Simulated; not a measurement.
# Trisilane (Si₃H₈): one molecule under many settings, part 2 of 2

Gaussian basis; the settings change from run to run.

### 6 MP2/STO-3G

This run has the search for lower states set to off.

Contents of in.yaml:

```yaml
crystal:
  periodic: [false, false, false]
  atoms:
    - {symbol: Si, position_ang: [-1.286941, 1.359221, -0.523375]}
    - {symbol: Si, position_ang: [-0.456627, -0.814837, -0.295006]}
    - {symbol: Si, position_ang: [1.637614, -0.776575, 0.744607]}
    - {symbol: H, position_ang: [-2.620547, 1.361108, -1.182704]}
    - {symbol: H, position_ang: [-0.348267, 2.172999, -1.342101]}
    - {symbol: H, position_ang: [-1.415952, 1.992114, 0.816946]}
    - {symbol: H, position_ang: [-0.336468, -1.447939, -1.638692]}
    - {symbol: H, position_ang: [-1.403671, -1.629110, 0.517897]}
    - {symbol: H, position_ang: [1.519922, -0.153932, 2.090756]}
    - {symbol: H, position_ang: [2.588153, 0.029746, -0.067785]}
    - {symbol: H, position_ang: [2.188083, -2.149896, 0.900158]}
basis:
  gaussian: {orbitals: STO-3G}
hamiltonian: {xc: {name: HF}}
correlation: {method: mp2}
scf: {lower_state_search: off}
output: {forces: true}
```

Command:

```bash
> dft run in.yaml --threads 4 --pin off --events-out ev --progress --plain --max-ram 10444MiB
```

The program printed:

```text
Functional definition: HF
  name "HF"
  cite "Fock, Z. Phys. 61, 126 (1930) doi:10.1007/BF01340294"
  parent pbe
  exchange = exact_x
  correlation = 0
these checks for a lower state are left out or cut short: starts, cluster_reference, orbital_swaps, neighbouring_geometries, increment
385 factors; integrals over basis functions are off by at most 4.4e-5 eV
mean field evaluation 1: about -23441.3498 eV, gradient 1.1e1 eV
mean field evaluation 2: about -23441.3800 eV, gradient 1.1e1 eV
mean field evaluation 4: about -23442.0048 eV, gradient 4.6e-1 eV
mean field evaluation 8: about -23442.0059 eV, gradient 2.8e-6 eV
mean field -23442.00594930 eV, -861.4778290743 hartree, gradient 8.2e-6 eV, S^2 0.000000; 0 other end points of the search recorded, 0 dependent functions left out
15 core orbitals not correlated: weight in the atoms' cores, before any rotation towards them, 1.000 or more for the frozen orbitals, at most 0.000 for the correlated occupied ones
reference -23442.00594930 eV, -861.4778290743 hartree; 10, 10 occupied and 10, 10 virtual orbitals, 385 factors
second order -3.30488284 eV of doubles, -0.00000000 eV of singles
the calculation of the forces begins
Total energy: -23445.31083214 eV, -861.5992812786 hartree
Atom 0 at    -1.286941     1.359221    -0.523375 Å, force     0.074009    -0.305389     0.010949 eV/Å
Atom 1 at    -0.456627    -0.814837    -0.295006 Å, force     0.159013     0.278224     0.101912 eV/Å
Atom 2 at     1.637614    -0.776575     0.744607 Å, force    -0.276687    -0.049333    -0.140999 eV/Å
Atom 3 at    -2.620547     1.361108    -1.182704 Å, force     1.086353     0.087354     0.544533 eV/Å
Atom 4 at    -0.348267     2.172999    -1.342101 Å, force    -0.831960    -0.585087     0.683265 eV/Å
Atom 5 at    -1.415952     1.992114     0.816946 Å, force     0.071856    -0.432057    -1.144343 eV/Å
Atom 6 at    -0.336468    -1.447939    -1.638692 Å, force    -0.154146     0.448935     1.112009 eV/Å
Atom 7 at    -1.403671    -1.629110     0.517897 Å, force     0.755338     0.603415    -0.726064 eV/Å
Atom 8 at     1.519922    -0.153932     2.090756 Å, force     0.198656    -0.522891    -1.090139 eV/Å
Atom 9 at     2.588153     0.029746    -0.067785 Å, force    -0.705667    -0.678412     0.736996 eV/Å
Atom 10 at     2.188083    -2.149896     0.900158 Å, force    -0.376766     1.155242    -0.088120 eV/Å
Dipole moment:    -0.013772    -0.024100    -0.008830 e Å
Checks for a lower state left out: starts, cluster_reference, orbital_swaps, neighbouring_geometries, increment
```

Run time: 0.15 s. Hardware: 4 threads of Intel Xeon 6975P-C, shared host.

Largest force 1.225 eV/Å, dipole 0.14 D.

### 7 LC-wPBE/6-31G

This run has high accuracy.

in.yaml: that of step 6 with these lines changed.

```diff
@@ -15,6 +15,5 @@
 basis:
-  gaussian: {orbitals: STO-3G}
-hamiltonian: {xc: {name: HF}}
-correlation: {method: mp2}
-scf: {lower_state_search: off}
+  gaussian: {orbitals: 6-31G}
+hamiltonian: {xc: {name: LC-wPBE}}
+accuracy: high
 output: {forces: true}
```

Same command.

The program printed:

```text
Functional definition: LC-wPBE
  name "LC-wPBE"
  cite "Vydrov & Scuseria, J. Chem. Phys. 125, 234109 (2006) doi:10.1063/1.2409292"
  cite "Heyd & Scuseria, J. Chem. Phys. 120, 7274 (2004) doi:10.1063/1.1668634"
  cite "Ernzerhof & Perdew, J. Chem. Phys. 109, 3313 (1998) doi:10.1063/1.476928"
  cite "Perdew, Burke & Ernzerhof, Phys. Rev. Lett. 77, 3865 (1996) doi:10.1103/PhysRevLett.77.3865"
  parent pbe
  parameter omega = 0.4/bohr
  exchange = pbe_x_sr(omega) + exact_x_lr(omega)
  correlation = pbe_c
1373 factors; integrals over basis functions are off by at most 4.2e-9 eV
560 factors; integrals over basis functions are off by at most 2.7e-9 eV
mean field evaluation 1: about -23751.0013 eV, gradient 8.6e0 eV
mean field evaluation 2: about -23751.4251 eV, gradient 1.9e0 eV
mean field evaluation 4: about -23751.4500 eV, gradient 7.0e-2 eV
mean field evaluation 8: about -23751.4474 eV, gradient 9.4e-4 eV
mean field evaluation 16: about -23751.4474 eV, gradient 1.4e-8 eV
mean field -23751.44738113 eV, -872.8495919473 hartree, gradient 1.6e-8 eV, S^2 0.000000; 0 other end points of the search recorded, 0 dependent functions left out
the calculation of the forces begins
reference -23751.44738113 eV, -872.8495919473 hartree; 25, 25 occupied and 30, 30 virtual orbitals, 1373 factors
Total energy: -23751.44738113 eV, -872.8495919473 hartree
Atom 0 at    -1.286941     1.359221    -0.523375 Å, force     0.039031    -0.208873     0.001825 eV/Å
Atom 1 at    -0.456627    -0.814837    -0.295006 Å, force     0.111528     0.195167     0.071523 eV/Å
Atom 2 at     1.637614    -0.776575     0.744607 Å, force    -0.184459    -0.045648    -0.095135 eV/Å
Atom 3 at    -2.620547     1.361108    -1.182704 Å, force    -0.147714     0.003468    -0.072759 eV/Å
Atom 4 at    -0.348267     2.172999    -1.342101 Å, force     0.105609     0.104876    -0.091862 eV/Å
Atom 5 at    -1.415952     1.992114     0.816946 Å, force    -0.015196     0.084369     0.152440 eV/Å
Atom 6 at    -0.336468    -1.447939    -1.638692 Å, force     0.005712    -0.068368    -0.128297 eV/Å
Atom 7 at    -1.403671    -1.629110     0.517897 Å, force    -0.093437    -0.085183     0.071986 eV/Å
Atom 8 at     1.519922    -0.153932     2.090756 Å, force    -0.002749     0.075120     0.157941 eV/Å
Atom 9 at     2.588153     0.029746    -0.067785 Å, force     0.118090     0.095850    -0.086336 eV/Å
Atom 10 at     2.188083    -2.149896     0.900158 Å, force     0.063586    -0.150780     0.018675 eV/Å
Dipole moment:    -0.004872    -0.008524    -0.003121 e Å
```

It took 1.8 s on 4 threads of Intel Xeon 6975P-C, shared host.

Largest force 0.236 eV/Å, dipole 0.05 D.

### 8 BLYP/def2-mTZVPP

This run has charge +1, multiplicity 2, D4 dispersion, high accuracy.

in.yaml: that of step 7 with these lines changed.

```diff
@@ -15,5 +15,6 @@
 basis:
-  gaussian: {orbitals: 6-31G}
-hamiltonian: {xc: {name: LC-wPBE}}
+  gaussian: {orbitals: def2-mTZVPP}
+total_charge: 1
+magnetization: {spin_polarized: true, initial_magnetization: 1}
+hamiltonian: {xc: {name: BLYP}, dispersion: d4}
 accuracy: high
-output: {forces: true}
```

Same command.

The program printed:

```text
Functional definition: BLYP
  name "BLYP"
  cite "Becke, Phys. Rev. A 38, 3098 (1988) doi:10.1103/PhysRevA.38.3098"
  cite "Lee, Yang & Parr, Phys. Rev. B 37, 785 (1988) doi:10.1103/PhysRevB.37.785"
  parameter beta = 0.0042
  parameter a = 0.04918
  parameter b = 0.132
  parameter c = 0.2533
  parameter d = 0.349
  exchange = b88_x(beta = beta)
  correlation = lyp_c(a = a, b = b, c = c, d = d)
2528 factors; integrals over basis functions are off by at most 5.5e-9 eV
mean field evaluation 1: about -23751.0529 eV, gradient 1.4e1 eV
mean field evaluation 2: about -23752.1364 eV, gradient 9.7e0 eV
mean field evaluation 4: about -23752.8106 eV, gradient 1.2e0 eV
mean field evaluation 8: about -23752.8157 eV, gradient 5.6e-2 eV
mean field evaluation 16: about -23752.8157 eV, gradient 2.3e-5 eV
mean field evaluation 32: about -23752.2589 eV, gradient 4.4e0 eV
mean field evaluation 64: about -23752.7644 eV, gradient 5.7e-1 eV
mean field -23752.81572215 eV, -872.8998775522 hartree, gradient 1.2e-8 eV, S^2 0.752763; 6 other end points of the search recorded, 0 dependent functions left out
reference -23752.81579502 eV, -872.8998802300 hartree; 25, 24 occupied and 96, 97 virtual orbitals, 2528 factors
Total energy: -23753.24174709 eV, -872.9155336799 hartree
```

It took 4.2 s on 4 threads of Intel Xeon 6975P-C, shared host; peak memory 0.49 GiB.

⟨S²⟩ 0.753.

### 9 B3LYP5/def2-SVP

Options: atoms shaken by 0.08 Å, the search for lower states set to full.

Contents of in.yaml:

```yaml
crystal:
  periodic: [false, false, false]
  atoms:
    - {symbol: Si, position_ang: [-1.288043, 1.423414, -0.498108]}
    - {symbol: Si, position_ang: [-0.304567, -0.826450, -0.211817]}
    - {symbol: Si, position_ang: [1.647728, -0.984917, 0.975024]}
    - {symbol: H, position_ang: [-2.744960, 1.342855, -1.260252]}
    - {symbol: H, position_ang: [-0.235736, 2.096750, -1.292520]}
    - {symbol: H, position_ang: [-1.412524, 2.098627, 0.932069]}
    - {symbol: H, position_ang: [-0.390411, -1.534894, -1.699752]}
    - {symbol: H, position_ang: [-1.424159, -1.553856, 0.520823]}
    - {symbol: H, position_ang: [1.595912, -0.301394, 1.928053]}
    - {symbol: H, position_ang: [2.514461, 0.129890, -0.182604]}
    - {symbol: H, position_ang: [2.116679, -2.322574, 1.027803]}
basis:
  gaussian: {orbitals: def2-SVP}
hamiltonian: {xc: {name: B3LYP5}}
scf: {lower_state_search: full}
```

Launched as before.

The program printed:

```text
Functional definition: B3LYP5
  name "B3LYP5"
  cite "Stephens, Devlin, Chabalowski & Frisch, J. Phys. Chem. 98, 11623 (1994) doi:10.1021/j100096a001"
  cite "Becke, Phys. Rev. A 38, 3098 (1988) doi:10.1103/PhysRevA.38.3098"
  cite "Lee, Yang & Parr, Phys. Rev. B 37, 785 (1988) doi:10.1103/PhysRevB.37.785"
  cite "Vosko, Wilk & Nusair, Can. J. Phys. 58, 1200 (1980) doi:10.1139/p80-159"
  parameter a0 = 0.2
  parameter ax = 0.72
  parameter ac = 0.81
  exchange = (1 - a0 - ax)*slater_x + ax*b88_x + a0*exact_x
  correlation = (1 - ac)*vwn5_c + ac*lyp_c
918 factors; integrals over basis functions are off by at most 1.1e-3 eV
mean field evaluation 1: about -23748.4492 eV, gradient 1.2e1 eV
mean field evaluation 2: about -23748.4854 eV, gradient 1.2e1 eV
mean field evaluation 4: about -23749.0912 eV, gradient 1.3e0 eV
mean field evaluation 8: about -23749.0995 eV, gradient 1.7e-2 eV
mean field -23749.09952377 eV, -872.7633097806 hartree, gradient 3.0e-5 eV, S^2 0.000000; 0 other end points of the search recorded, 0 dependent functions left out
reference -23749.09982737 eV, -872.7633209377 hartree; 25, 25 occupied and 69, 69 virtual orbitals, 918 factors
Total energy: -23749.09982737 eV, -872.7633209377 hartree
```

Wall time 0.6 s (4 threads of Intel Xeon 6975P-C, shared host).

### 10 r2SCAN0/pcseg-2

Options: multiplicity 3, a point charge of 1.00 e beside it, high accuracy, the search for lower states set to light.

Contents of in.yaml:

```yaml
crystal:
  periodic: [false, false, false]
  atoms:
    - {symbol: Si, position_ang: [-1.286941, 1.359221, -0.523375]}
    - {symbol: Si, position_ang: [-0.456627, -0.814837, -0.295006]}
    - {symbol: Si, position_ang: [1.637614, -0.776575, 0.744607]}
    - {symbol: H, position_ang: [-2.620547, 1.361108, -1.182704]}
    - {symbol: H, position_ang: [-0.348267, 2.172999, -1.342101]}
    - {symbol: H, position_ang: [-1.415952, 1.992114, 0.816946]}
    - {symbol: H, position_ang: [-0.336468, -1.447939, -1.638692]}
    - {symbol: H, position_ang: [-1.403671, -1.629110, 0.517897]}
    - {symbol: H, position_ang: [1.519922, -0.153932, 2.090756]}
    - {symbol: H, position_ang: [2.588153, 0.029746, -0.067785]}
    - {symbol: H, position_ang: [2.188083, -2.149896, 0.900158]}
basis:
  gaussian: {orbitals: pcseg-2, point_charges: [{charge: 1.00, position_ang: [7.381, -0.492, -0.327]}]}
magnetization: {spin_polarized: true, initial_magnetization: 2}
hamiltonian: {xc: {name: r2SCAN0}}
accuracy: high
scf: {lower_state_search: light}
```

The command is unchanged.

The program printed:

```text
Functional definition: r2SCAN0
  name "r2SCAN0"
  cite "Bursch, Neugebauer, Ehlert & Grimme, J. Chem. Phys. 156, 134105 (2022) doi:10.1063/5.0086040"
  cite "Furness, Kaplan, Ning, Perdew & Sun, J. Phys. Chem. Lett. 11, 8208 (2020) doi:10.1021/acs.jpclett.0c02405"
  cite "Furness, Kaplan, Ning, Perdew & Sun, J. Phys. Chem. Lett. 11, 9248 (2020) doi:10.1021/acs.jpclett.0c03077"
  parent r2scan
  parameter a = 0.25
  parameter k0 = 0.174
  parameter k1 = 0.065
  parameter a1 = 4.9479
  exchange = (1 - a)*r2scan_x(k0 = k0, k1 = k1, a1 = a1) + a*exact_x
  correlation = r2scan_c
3882 factors; integrals over basis functions are off by at most 3.2e-8 eV
mean field evaluation 1: about -23754.5247 eV, gradient 1.0e1 eV
mean field evaluation 2: about -23754.9046 eV, gradient 7.6e0 eV
mean field evaluation 4: about -23755.3606 eV, gradient 7.7e-1 eV
mean field evaluation 8: about -23755.4508 eV, gradient 1.4e-1 eV
mean field evaluation 16: about -23755.4520 eV, gradient 8.3e-3 eV
mean field evaluation 32: about -23755.4520 eV, gradient 2.5e-4 eV
mean field evaluation 64: about -23755.4434 eV, gradient 7.1e-1 eV
mean field -23755.45197365 eV, -872.9967580079 hartree, gradient 7.1e-8 eV, S^2 2.009057; 6 other end points of the search recorded, 0 dependent functions left out
reference -23755.45197940 eV, -872.9967582192 hartree; 26, 24 occupied and 188, 190 virtual orbitals, 3882 factors
Total energy: -23755.45197940 eV, -872.9967582192 hartree
```

It took 30 s on 4 threads of Intel Xeon 6975P-C, shared host; peak memory 1.7 GiB.

⟨S²⟩ 2.009.

### 11 All runs side by side

```tsv
level	charge	multiplicity	geometry	functions	energy (eV)	time
SVWN5/x2c-TZVPPall	0	1	relaxed	238	-23715.924	0.75 s
B3LYP5/aug-cc-pVTZ	0	1	relaxed	334	-23760.701	4.4 s
wB97X-V/aug-cc-pVTZ	-1	2	relaxed	334	-23759.412	1.8 min
wB97M-V/pcseg-2	0	1	shaken	214	-23761.030	12 s
MP2/STO-3G	0	1	relaxed	35	-23445.311	0.15 s
LC-wPBE/6-31G	0	1	relaxed	55	-23751.447	1.8 s
BLYP/def2-mTZVPP	1	2	relaxed	121	-23753.242	4.2 s
B3LYP5/def2-SVP	0	1	shaken	94	-23749.100	0.6 s
r2SCAN0/pcseg-2	0	3	relaxed, point charge	214	-23755.452	30 s
```

### 12 Results

This closing draws on all 2 parts.

```
                                         quantity                         value
                                             runs                             9
                                         quickest            MP2/STO-3G, 0.15 s
                                          slowest  wB97X-V/aug-cc-pVTZ, 1.8 min
spread of total energies, same state and geometry                      315.4 eV
                  dipole, same state and geometry                0.05 to 0.14 D
```

In words: wB97X-V/aug-cc-pVTZ took 727 times as long as MP2/STO-3G. The jobs differ in tasks and options as well as level. Total energies at one charge and spin differ by 315 eV between levels, so only differences within one level mean anything. Some of these runs are scalar-relativistic and others not, which shifts the totals of all-electron atoms past neon by eV; core potentials, where a basis has them, take the core out of the total altogether. At the PBE0-D4/def2-TZVP geometry and in the same state, runs without warnings or point charges leave forces up to 1.23 eV/Å (MP2/STO-3G), against 1.6 eV/Å where the atoms were moved.
